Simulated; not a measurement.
# Si₂ (triplet): one geometry, many settings at distance Si1–Si2 = 7.578 Å

Aim: run Si₂ (triplet) at one geometry under a spread of methods and options, and see what each costs and gives.

Method: the settings change from run to run; program: unnamed code, Gaussian basis.

29 further runs of the same task are left out: 19 that didn't finish, 10 set aside as unsound or not needed. Runs told in other sessions of the task aren't counted.

## Step 1: The system

The geometry derives from a PBE0/def2-TZVP stationary point (not a proven minimum). One bond is set to the value named and the two fragments are kept rigid.

2 atoms, charge 0, spin multiplicity 3.

Atoms are counted from 1 here; the program's logs count them from 0.

No contacts short enough for the rule that draws bonds.

Coordinates:

```xyz
2
Si2
Si    0.00000    0.00000    0.00000
Si    0.00000    0.00000    7.57800
```

## Step 2: MP2 on UHF/6-31G

The input, in.yaml:

```yaml
crystal:
  periodic: [false, false, false]
  atoms:
    - {symbol: Si, position_ang: [0.000000, 0.000000, 0.000000]}
    - {symbol: Si, position_ang: [0.000000, 0.000000, 7.578000]}
basis:
  gaussian: {orbitals: 6-31G}
magnetization: {spin_polarized: true, initial_magnetization: 2}
correlation: {method: mp2, electrons: valence}
accuracy: high
```

On the command line:

```console
> dft run in.yaml --threads 1 --pin off --events-out ev --progress --plain --max-ram 2393MiB
```

Log (excerpt; [...] marks lines left out):

```text
Functional definition: HF
  name "HF"
  cite "Fock, Z. Phys. 61, 126 (1930) doi:10.1007/BF01340294"
  parent pbe
[...]
466 factors; integrals over basis functions are off by at most 2.6e-9 eV
[...]
mean field -15718.30333267 eV, -577.6369932271 hartree, gradient 1.8e-10 eV, S^2 3.000003; 42 other end points of the search recorded, 0 dependent functions left out
10 core orbitals not correlated: weight in the atoms' cores, before any rotation towards them, 1.000 or more for the frozen orbitals, at most 0.000 for the correlated occupied ones
reference -15718.30333267 eV, -577.6369932271 hartree; 5, 3 occupied and 11, 13 virtual orbitals, 466 factors
second order -0.82403389 eV of doubles, -0.00000000 eV of singles
Total energy: -15719.12736657 eV, -577.6672759141 hartree
```

Wall time 7 s (1 thread of Arm Neoverse V1, shared host).

From the report: ⟨S²⟩ of the determinant 3.000 (pure triplet: 2.00). The determinant of MP2 (⟨S²⟩ 3.00) is far from a pure spin state, so its energy mixes those of several spin states; that is harmless only where they are near-degenerate.

## Step 3: MRCISD+Q(relaxed)(4,5)/cc-pVDZ

The input, in.yaml:

```yaml
crystal:
  periodic: [false, false, false]
  atoms:
    - {symbol: Si, position_ang: [0.000000, 0.000000, 0.000000]}
    - {symbol: Si, position_ang: [0.000000, 0.000000, 7.578000]}
basis:
  gaussian: {orbitals: cc-pVDZ}
magnetization: {spin_polarized: false, initial_magnetization: 2}
correlation: {method: fic_mrcisd_q_relaxed, electrons: outside_noble_gas, active_space: {window: {electrons: 4, orbitals: 5}, states: [{multiplicity: 3, weights: [1, 1]}]}}
```

The command is unchanged.

Log:

```text
Functional definition: HF
  name "HF"
  cite "Fock, Z. Phys. 61, 126 (1930) doi:10.1007/BF01340294"
  parent pbe
  exchange = exact_x
  correlation = 0
609 factors; integrals over basis functions are off by at most 2.5e-8 eV
mean field evaluation 1: about -15715.3788 eV, gradient 3.5e0 eV
mean field evaluation 2: about -15715.3788 eV, gradient 3.5e0 eV
mean field evaluation 4: about -15715.5907 eV, gradient 2.8e-1 eV
mean field evaluation 8: about -15715.5940 eV, gradient 9.1e-7 eV
mean field evaluation 16: about -15715.5942 eV, gradient 6.8e-3 eV
mean field evaluation 32: about -15715.5931 eV, gradient 2.3e-1 eV
mean field evaluation 64: about -15715.5050 eV, gradient 4.5e-4 eV
mean field evaluation 96: about -15715.5122 eV, gradient 1.2e-1 eV
mean field evaluation 128: about -15715.5394 eV, gradient 4.7e-3 eV
mean field evaluation 160: about -15715.5948 eV, gradient 2.7e-3 eV
mean field evaluation 192: about -15715.5062 eV, gradient 1.1e-1 eV
mean field evaluation 224: about -15715.5394 eV, gradient 4.8e-6 eV
mean field evaluation 256: about -15714.8032 eV, gradient 3.2e0 eV
mean field evaluation 288: about -15715.5612 eV, gradient 8.3e-1 eV
mean field evaluation 320: about -15715.5402 eV, gradient 1.2e-2 eV
mean field evaluation 352: about -15718.2067 eV, gradient 1.0e-4 eV
mean field evaluation 384: about -15718.2018 eV, gradient 1.5e-1 eV
mean field evaluation 416: about -15718.2050 eV, gradient 1.9e-5 eV
mean field evaluation 448: about -15718.2020 eV, gradient 1.0e-1 eV
mean field evaluation 480: about -15718.2050 eV, gradient 1.7e-5 eV
mean field evaluation 512: about -15714.7953 eV, gradient 3.4e0 eV
mean field evaluation 544: about -15714.9546 eV, gradient 1.2e-1 eV
mean field evaluation 576: about -15718.2109 eV, gradient 1.7e-2 eV
mean field evaluation 608: about -15718.2103 eV, gradient 5.8e-2 eV
mean field evaluation 640: about -15718.2067 eV, gradient 9.9e-5 eV
mean field evaluation 672: about -15718.2063 eV, gradient 3.6e-3 eV
mean field evaluation 704: about -15712.5643 eV, gradient 3.4e-5 eV
mean field -15718.21125336 eV, -577.6336093747 hartree, gradient 1.7e-6 eV, S^2 2.000000; 40 other end points of the search recorded, 0 dependent functions left out
reference -15715.59399211 eV, -577.5374267979 hartree; 15, 13 occupied and 21, 23 virtual orbitals, 609 factors
state -15719.82488203 eV, -577.6929091348 hartree
state -15719.82488203 eV, -577.6929091348 hartree
contracted CI cycle   1: correlation 0.00000000 eV, 0.0000000000 hartree, residual 1.05e1 eV
contracted CI cycle   2: correlation -3.34234490 eV, -0.1228289094 hartree, residual 1.51e0 eV
contracted CI cycle   3: correlation -3.43480811 eV, -0.1262268699 hartree, residual 4.73e-1 eV
contracted CI cycle   4: correlation -3.44316529 eV, -0.1265339907 hartree, residual 7.86e-2 eV
contracted CI cycle   5: correlation -3.44338819 eV, -0.1265421821 hartree, residual 1.76e-2 eV
contracted CI cycle   6: correlation -3.44339984 eV, -0.1265426100 hartree, residual 4.52e-3 eV
contracted CI cycle   7: correlation -3.44340050 eV, -0.1265426345 hartree, residual 1.00e-3 eV
contracted CI cycle   8: correlation -3.44340053 eV, -0.1265426356 hartree, residual 2.96e-4 eV
contracted CI cycle   1: correlation 0.00000000 eV, 0.0000000000 hartree, residual 1.05e1 eV
contracted CI cycle   2: correlation -3.34234490 eV, -0.1228289094 hartree, residual 1.51e0 eV
contracted CI cycle   3: correlation -3.43480811 eV, -0.1262268699 hartree, residual 4.73e-1 eV
contracted CI cycle   4: correlation -3.44316529 eV, -0.1265339907 hartree, residual 7.86e-2 eV
contracted CI cycle   5: correlation -3.44338819 eV, -0.1265421821 hartree, residual 1.76e-2 eV
contracted CI cycle   6: correlation -3.44339984 eV, -0.1265426100 hartree, residual 4.52e-3 eV
contracted CI cycle   7: correlation -3.44340050 eV, -0.1265426345 hartree, residual 1.00e-3 eV
contracted CI cycle   8: correlation -3.44340053 eV, -0.1265426356 hartree, residual 2.96e-4 eV
state -15719.82488203 eV, -577.6929091348 hartree; corrected -15723.67731688 eV, -577.8344835040 hartree
state -15719.82488203 eV, -577.6929091348 hartree; corrected -15723.67731688 eV, -577.8344835040 hartree
state -15719.82381799 eV, -577.6928700317 hartree
state -15718.79098131 eV, -577.6549139841 hartree
contracted CI cycle   1: correlation 0.00000000 eV, 0.0000000000 hartree, residual 1.05e1 eV
contracted CI cycle   2: correlation -3.34728780 eV, -0.1230105578 hartree, residual 1.55e0 eV
contracted CI cycle   3: correlation -3.43819810 eV, -0.1263514498 hartree, residual 3.90e-1 eV
contracted CI cycle   4: correlation -3.44396453 eV, -0.1265633619 hartree, residual 5.96e-2 eV
contracted CI cycle   5: correlation -3.44408052 eV, -0.1265676247 hartree, residual 9.89e-3 eV
contracted CI cycle   6: correlation -3.44408335 eV, -0.1265677285 hartree, residual 1.68e-3 eV
contracted CI cycle   7: correlation -3.44408344 eV, -0.1265677318 hartree, residual 5.23e-4 eV
state -15719.82381799 eV, -577.6928700317 hartree; corrected -15723.67786644 eV, -577.8345037002 hartree
contracted CI cycle   1: correlation 0.00000000 eV, 0.0000000000 hartree, residual 1.05e1 eV
contracted CI cycle   2: correlation -3.33354104 eV, -0.1225053737 hartree, residual 1.84e0 eV
contracted CI cycle   3: correlation -3.44684170 eV, -0.1266690963 hartree, residual 5.34e-1 eV
contracted CI cycle   4: correlation -3.45653837 eV, -0.1270254423 hartree, residual 1.22e-1 eV
contracted CI cycle   5: correlation -3.45703679 eV, -0.1270437588 hartree, residual 3.99e-2 eV
contracted CI cycle   6: correlation -3.45709219 eV, -0.1270457947 hartree, residual 1.74e-2 eV
contracted CI cycle   7: correlation -3.45711682 eV, -0.1270466999 hartree, residual 1.50e-2 eV
contracted CI cycle   8: correlation -3.45713371 eV, -0.1270473206 hartree, residual 9.70e-3 eV
contracted CI cycle   9: correlation -3.45713887 eV, -0.1270475102 hartree, residual 5.85e-3 eV
contracted CI cycle  10: correlation -3.45714068 eV, -0.1270475768 hartree, residual 3.01e-3 eV
contracted CI cycle  11: correlation -3.45714100 eV, -0.1270475886 hartree, residual 1.32e-3 eV
contracted CI cycle  12: correlation -3.45714106 eV, -0.1270475907 hartree, residual 3.16e-4 eV
state -15718.79098131 eV, -577.6549139841 hartree; corrected -15722.65384305 eV, -577.7968715345 hartree
state -15719.82488203 eV, -577.6929091348 hartree; corrected -15723.67731688 eV, -577.8344835040 hartree
state -15719.82488203 eV, -577.6929091348 hartree; corrected -15723.67731688 eV, -577.8344835040 hartree
state -15719.82381875 eV, -577.6928700600 hartree
state -15718.79159730 eV, -577.6549366213 hartree
contracted CI cycle   1: correlation -0.00000000 eV, -0.0000000000 hartree, residual 1.05e1 eV
contracted CI cycle   2: correlation -3.34724966 eV, -0.1230091560 hartree, residual 1.55e0 eV
contracted CI cycle   3: correlation -3.43819351 eV, -0.1263512809 hartree, residual 3.90e-1 eV
contracted CI cycle   4: correlation -3.44396245 eV, -0.1265632856 hartree, residual 5.96e-2 eV
contracted CI cycle   5: correlation -3.44407874 eV, -0.1265675593 hartree, residual 9.93e-3 eV
contracted CI cycle   6: correlation -3.44408159 eV, -0.1265676638 hartree, residual 1.74e-3 eV
contracted CI cycle   7: correlation -3.44408168 eV, -0.1265676673 hartree, residual 5.49e-4 eV
state -15719.82381875 eV, -577.6928700600 hartree; corrected -15723.67786377 eV, -577.8345036019 hartree
contracted CI cycle   1: correlation 0.00000000 eV, 0.0000000000 hartree, residual 1.05e1 eV
contracted CI cycle   2: correlation -3.33313002 eV, -0.1224902690 hartree, residual 1.84e0 eV
contracted CI cycle   3: correlation -3.44640169 eV, -0.1266529261 hartree, residual 5.34e-1 eV
contracted CI cycle   4: correlation -3.45610517 eV, -0.1270095222 hartree, residual 1.24e-1 eV
contracted CI cycle   5: correlation -3.45661152 eV, -0.1270281303 hartree, residual 4.05e-2 eV
contracted CI cycle   6: correlation -3.45667082 eV, -0.1270303096 hartree, residual 1.85e-2 eV
contracted CI cycle   7: correlation -3.45670042 eV, -0.1270313975 hartree, residual 1.69e-2 eV
contracted CI cycle   8: correlation -3.45672148 eV, -0.1270321715 hartree, residual 1.05e-2 eV
contracted CI cycle   9: correlation -3.45672714 eV, -0.1270323793 hartree, residual 5.87e-3 eV
contracted CI cycle  10: correlation -3.45672892 eV, -0.1270324446 hartree, residual 2.96e-3 eV
contracted CI cycle  11: correlation -3.45672923 eV, -0.1270324561 hartree, residual 1.31e-3 eV
contracted CI cycle  12: correlation -3.45672929 eV, -0.1270324582 hartree, residual 3.20e-4 eV
state -15718.79159730 eV, -577.6549366213 hartree; corrected -15722.65402923 eV, -577.7968783765 hartree
state -15719.82488203 eV, -577.6929091348 hartree; corrected -15723.67731688 eV, -577.8344835040 hartree
state -15719.82488203 eV, -577.6929091348 hartree; corrected -15723.67731688 eV, -577.8344835040 hartree
1 active orbitals were swapped for others, from the solution at -15719.30739955 eV, -577.6738920042 hartree to that at -15719.82488203 eV, -577.6929091348 hartree; typed "places" are swapped only where nearly empty or full, and so, without "given_window_search", are "orbital_numbers", "shells" and a window whose orbitals a file names under [Active]
Total energy: -15723.67731688 eV, -577.8344835040 hartree
```

It took 23 s on 1 thread of Arm Neoverse V1, shared host.

From the report: 24 determinants; active occupations (of the averaged states) 1.00, 1.00, 1.00, 0.50, 0.50.

## Step 4: CCSD(T)/6-31G

The input, in.yaml:

```yaml
crystal:
  periodic: [false, false, false]
  atoms:
    - {symbol: Si, position_ang: [0.000000, 0.000000, 0.000000]}
    - {symbol: Si, position_ang: [0.000000, 0.000000, 7.578000]}
basis:
  gaussian: {orbitals: 6-31G}
magnetization: {spin_polarized: true, initial_magnetization: 2}
hamiltonian: {xc: {name: PBE}}
correlation: {method: ccsd_t, electrons: all}
```

The command is unchanged.

Log (excerpt; [...] marks lines left out):

```text
Functional definition: PBE
  name "PBE"
  cite "Perdew, Burke & Ernzerhof, Phys. Rev. Lett. 77, 3865 (1996) doi:10.1103/PhysRevLett.77.3865"
  parent pbe
[...]
280 factors; integrals over basis functions are off by at most 1.4e-4 eV
[...]
mean field -15738.66491409 eV, -578.3852675427 hartree, gradient 1.1e-10 eV, S^2 3.000000; 22 other end points of the search recorded, 0 dependent functions left out
reference -15718.08027834 eV, -577.6287961314 hartree; 15, 13 occupied and 11, 13 virtual orbitals, 280 factors
second order -1.04415651 eV of doubles, -0.19032032 eV of singles
cycle   1  -1.52653376 eV  change   -2.9e-1 eV  update   6.8e-2
[...]
cycle  15  -2.12066802 eV  change    1.3e-5 eV  update   1.8e-5
perturbative correction -0.10746856 eV, -0.0039493966 hartree
WARN: these amplitudes may be one of several solutions (largest doubles amplitude 0.77, level shift 0.00 eV)
Total energy: -15720.30841491 eV, -577.7106786402 hartree
```

It took 59 s on 1 thread of Arm Neoverse V1, shared host.

From the report: ⟨S²⟩ of the determinant 3.000 (pure triplet: 2.00); correlation -2.2281 eV; T1 0.018; largest double amplitude 0.77. The determinant of CCSD(T) (⟨S²⟩ 3.00) is far from a pure spin state, so its energy mixes those of several spin states; high orders of coupled cluster remove much of that, low ones don't. The orbitals are Kohn-Sham ones, so correlation energy and T1 don't compare with those on Hartree-Fock orbitals. The report flags that the cluster equations may have other roots.

## Step 5: BCCD(T) on UHF/aug-cc-pVDZ

The input, in.yaml:

```yaml
crystal:
  periodic: [false, false, false]
  atoms:
    - {symbol: Si, position_ang: [0.000000, 0.000000, 0.000000]}
    - {symbol: Si, position_ang: [0.000000, 0.000000, 7.578000]}
basis:
  gaussian: {orbitals: aug-cc-pVDZ}
magnetization: {spin_polarized: true, initial_magnetization: 2}
correlation: {method: bccd_t, electrons: valence}
accuracy: high
output: {forces: true}
```

The command is unchanged.

Log (excerpt; [...] marks lines left out):

```text
Functional definition: HF
  name "HF"
  cite "Fock, Z. Phys. 61, 126 (1930) doi:10.1007/BF01340294"
  parent pbe
[...]
904 factors; integrals over basis functions are off by at most 3.1e-9 eV
[...]
mean field -15719.74229022 eV, -577.6898739414 hartree, gradient 6.0e-8 eV, S^2 3.052559; 47 other end points of the search recorded, 0 dependent functions left out
determinant -15719.74229022 eV, -577.6898739414 hartree, with singles and doubles -15723.30651698 eV, -577.8208568589 hartree
determinant -15719.74227855 eV, -577.6898735126 hartree, with singles and doubles -15723.30768559 eV, -577.8208998046 hartree
determinant -15719.74227338 eV, -577.6898733227 hartree, with singles and doubles -15723.30826069 eV, -577.8209209394 hartree
determinant -15719.73990363 eV, -577.6897862360 hartree, with singles and doubles -15723.30555653 eV, -577.8208215632 hartree
[...]
10 core orbitals not correlated: weight in the atoms' cores, before any rotation towards them, 1.000 or more for the frozen orbitals, at most 0.000 for the correlated occupied ones
reference -15719.74229022 eV, -577.6898739414 hartree; 5, 3 occupied and 39, 41 virtual orbitals, 904 factors
second order -2.37036828 eV of doubles, -0.00000000 eV of singles
cycle   1  -3.57652008 eV  change    2.2e-3 eV  update   2.8e-3
[...]
cycle  30  -3.58576849 eV  change  -1.1e-10 eV  update  8.1e-10
perturbative correction -0.15444376 eV, -0.0056757036 hartree
WARN: the results are in doubt because among natural orbitals full CI differs from the method by -0.229 eV
[...]
Total energy: -15723.48250247 eV, -577.8273242065 hartree
Atom 0 at     0.000000     0.000000     0.000000 Å, force     0.000000     0.000000     0.002324 eV/Å
Atom 1 at     0.000000     0.000000     7.578000 Å, force    -0.000000    -0.000000    -0.002324 eV/Å
Dipole moment:     0.000000     0.000000     0.007501 e Å
In doubt: among natural orbitals full CI differs from the method by -0.229 eV
```

It took 76 s on 1 thread of Arm Neoverse V1, shared host; peak memory 0.35 GiB.

From the report: ⟨S²⟩ of the determinant 3.053 (pure triplet: 2.00); correlation -3.7402 eV; largest double amplitude 0.20. The determinant of BCCD(T) (⟨S²⟩ 3.05) is far from a pure spin state, so its energy mixes those of several spin states; that is harmless only where they are near-degenerate. Mind the lines of doubt at the end of the log.

## Step 6: All runs side by side

Where basis and cores are those of an earlier FCI/6-31G run (-15720.1324 eV), and the records show the same count of frozen orbitals and kind of state, the miss against it is given; a blank cell means that this couldn't be shown. † marks a result that the program doubts.

```tsv
level	correlated	functions	energy (eV)	from FCI (meV)	time
MP2 on UHF/6-31G	valence	26	-15719.1274	1005.0	7 s
MRCISD+Q(relaxed)(4,5)/cc-pVDZ (mean of several states)	outside noble gas	36	-15723.6773		23 s
CCSD(T)/6-31G (on PBE orbitals) †	all	26	-15720.3084		59 s
BCCD(T) on UHF/aug-cc-pVDZ †	valence	54	-15723.4825		76 s
```

## Step 7: Results

| quantity | value |
| --- | --- |
| runs | 4 |
| quickest | MP2 on UHF/6-31G, 7 s |
| slowest | BCCD(T) on UHF/aug-cc-pVDZ †, 76 s |

In words: Total energies in different bases, with other cores or another treatment of relativity can't be set against each other. BCCD(T) on UHF/aug-cc-pVDZ † took 11 times as long as MP2 on UHF/6-31G; the jobs differ in more than the method.
